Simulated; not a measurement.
Lattice thermal conductivity (direction average) of ZnSe (zinc blende, F-43m) from the phonon Boltzmann equation with three-phonon and isotope scattering, r2SCAN; third-order constants from a 54-atom supercell out to 5.2 Å, harmonic mesh 6×6×6, k mesh 6×6×6, scattering mesh 15×15×15. Dynamical quadrupoles are not included, which affects long acoustic waves in this non-centrosymmetric crystal.

| T (K) | κ (W/m/K) |
|---|---|
| 200 | ? |
| 250 | 26.7 |
| 300 | 22.4 |
| 400 | 17.0 |
| 500 | 13.7 |
| 600 | 11.5 |
| 800 | 8.74 |
| 1000 | 7.06 |

Q: Fit a power law y = A x^b to κ (y) against T (x) over the rows shown, predict the withheld row, and say how far to trust it.

A: With u = ln x and v = ln y, the means are 6.203 and 2.630, Σ(u−ū)(v−v̄) = -1.464 and Σ(u−ū)² = 1.525, so the slope is -0.960 and the intercept 8.583. The largest residual of the fit is 0.019. At x = 200 it predicts 33.1; the computed value is 33.4, so the extrapolation misses by -0.3 (-1.0 %). The form of the fit is imposed, not derived, and one withheld row is a single test of it.

Computed at 300 K against measurement: lattice thermal conductivity 22 computed, 19 measured W/(m K) (+18 %; Cormac Toher, Corey Oses, Jose J. Plata et al., Physical Review Materials (2017), arXiv:1611.05714).  

Supercell, cutoff and meshes were set by a common rule and not converged for this crystal in particular.

The crystal is held in this phase throughout; melting and phase transitions are not modelled.
